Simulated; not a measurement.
Data sheet: Ge (DFT)

Ge:
```cif
data_Ge8
_chemical_formula_sum 'Ge8'
_space_group_name_H-M_alt 'Fd-3m :1'
_space_group_IT_number 227
_space_group_name_Hall 'F 4d 2 3 -1d'
_cell_length_a 5.76099
_cell_length_b 5.76099
_cell_length_c 5.76099
_cell_angle_alpha 90.000
_cell_angle_beta 90.000
_cell_angle_gamma 90.000
loop_
_atom_site_label
_atom_site_type_symbol
_atom_site_symmetry_multiplicity
_atom_site_Wyckoff_symbol
_atom_site_fract_x
_atom_site_fract_y
_atom_site_fract_z
_atom_site_occupancy
Ge1 Ge 8 a 0.00000 0.00000 0.00000 1
```
(The calculation used a cell of 2 atoms; values per cell refer to that cell.)

Space group Fd-3m (No. 227), diamond; conventional cell a = b = c = 5.761 Å, α = β = γ = 90.00°.

Method: the unnamed program at the PBE level (PAW). Geometry: relaxed at this level of theory. Other levels are named where they apply.

Cell and energy:

- Volume per atom: 23.90 Å³
- Density: 5.05 g/cm³

Electronic structure:

- Electronic character = no gap, with almost no states at the Fermi level (zero-gap or semimetallic)
- Density of states at the Fermi level = 0.01 states/eV per atom (mean over ±0.08 eV)

Measured values beside these (the calculation is for a static lattice, so differences also hold thermal and zero-point effects unless the basis says static lattice):

| quantity | measured | PBE | basis and source |
|---|---|---|---|
| gap (eV) | 0.79 | 0.00 (no spin–orbit coupling) | static lattice; measured zero-point renormalisation of 52 meV added back; as given in Anna Miglio, Véronique Brousseau-Couture, Emile Godbout et al., npj Computational Materials (2020), arXiv:2011.12765 |
| a (Å) | 5.644 | 5.761 | static lattice; 0 K; static lattice: zero-point anharmonic expansion removed; as given in Daniel Mejia-Rodriguez, S. B. Trickey, Physical review. B. (2018), arXiv:1807.09216 |

The PBE relaxation kept the symmetry of its start. Scalar-relativistic: spin–orbit coupling is off unless named, which matters more the heavier the elements.

Potentials: the later of the program's two PAW sets.
